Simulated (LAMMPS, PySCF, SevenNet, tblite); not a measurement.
How well does each level of theory give the cohesive energy of rock-salt NaCl?

Reference value: 3.34 eV/atom (measured, static lattice: zero-point vibration energy added; as tabulated in Mejia-Rodriguez and Trickey (2018), arXiv:1807.09216).

```
level (code)          value (eV/atom)  cell (Å³/atom)  error (eV/atom)
--------------------  ---------------  --------------  ---------------
EIM (LAMMPS)                     3.31           22.32            -0.03
GFN2-xTB (tblite)                3.56           21.47            +0.22
SevenNet-0                       2.93           23.00            -0.41
PBE (PySCF)               3.11 ± 0.04           23.13            -0.23
PBE0 (PySCF)              3.12 ± 0.04           22.65            -0.22
Hartree–Fock (PySCF)      2.60 ± 0.04           23.85            -0.74
MP2 (PySCF)                3.45 ± 0.1           22.20            +0.11
```

Leaving aside EIM (such potentials are often fitted to it), GFN2-xTB (doubt noted below), SevenNet-0 (doubt noted below): Of the ranked levels MP2 (+0.11 eV/atom) comes nearest by its printed value, but its bar is about as large as its lead over PBE0 and PBE, so that order is not settled. Farthest off among them: Hartree–Fock (-0.74 eV/atom). Within 0.5 eV/atom: PBE, PBE0, MP2.

A ± on a computed value is a rough bar: the spread of its extrapolation, a floor set from checks against published values, or a statistical error. GFN2-xTB: the free atoms are run in the same model without spin. GFN2-xTB: the method was fitted mainly to molecules. GFN2-xTB: the run uses a supercell at the zone centre in place of a k mesh. SevenNet-0: free atoms can lie outside what these potentials were trained on. Each level is taken at its own relaxed cell.

Empirical potentials (EIM) are fitted to chosen data: where that held the value shown, agreement is built in, and what lay outside the fit can be far off. Machine-learned potentials (SevenNet-0) are trained on DFT data: a solid inside that data is no test of them.

Differences are worked out from the printed values.
